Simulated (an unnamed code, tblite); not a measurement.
Ladder of methods for the band gap of zinc-blende AlSb

Reference value: 1.73 eV (measured, zero-point renormalisation of 35 meV (experimental, the table's column) added back here, indirect; inputs from Miglio et al. (2020), arXiv:2011.12765).

```csv
level (code),value (eV),cell (Å³/atom),error (eV)
GFN1-xTB (tblite),0.00,26.01,-1.73
LDA+SOC (unnamed code),0.92 (indirect),28.87,-0.81
PBE+SOC (unnamed code),1.00 (indirect),28.87,-0.73
PBEsol+SOC (unnamed code),0.91 (indirect),28.87,-0.82
r²SCAN+SOC (unnamed code),1.27 (indirect),28.87,-0.46
HSE06+SOC (unnamed code),1.52 (indirect),28.87,-0.21
PBE0+SOC (unnamed code),2.14 (indirect),28.87,+0.41
G0W0@PBE+SOC (unnamed code),1.58,28.87,-0.15
```

Leaving aside GFN1-xTB (doubt noted below): Of the ranked levels G0W0@PBE+SOC (-0.15 eV) comes nearest. Once the reference is moved by up to 0.03 eV (a margin picked here for doubts on the reference and the settings) and values within 0.03 eV count as equal, the farthest can be PBEsol+SOC (-0.82 eV) or LDA+SOC (-0.81 eV). Within 0.5 eV: r²SCAN+SOC, HSE06+SOC, PBE0+SOC, G0W0@PBE+SOC.

Density-functional gaps are differences of (generalised) Kohn–Sham levels of a static lattice; semilocal ones lie below quasiparticle gaps as a rule. Measured gaps hold zero-point and thermal shifts unless a correction is named. Levels without +SOC have no spin–orbit coupling; where heavier elements are present it shifts gaps, mostly down, and can invert bands. A gap of zero means that the bands touch or overlap; how far they overlap is not shown.  GFN1-xTB: the zero gap is that of a 128-atom supercell at the zone centre, with Fermi filling at 1000 K and at a cell well below the measured volume. GFN1-xTB: the method was fitted mainly to molecules. G0W0@PBE+SOC: spin–orbit coupling enters as the shift of the gap found with a semilocal functional. Values are at the measured cell; GFN1-xTB at the level's own equilibrium cell. Cutoffs and k meshes differ between the levels. The unnamed code's density-functional and Hartree–Fock values are scalar-relativistic unless marked +SOC, with PAW data made under PBE.

Differences are worked out from the printed values.

The unnamed code is an electronic-structure program.
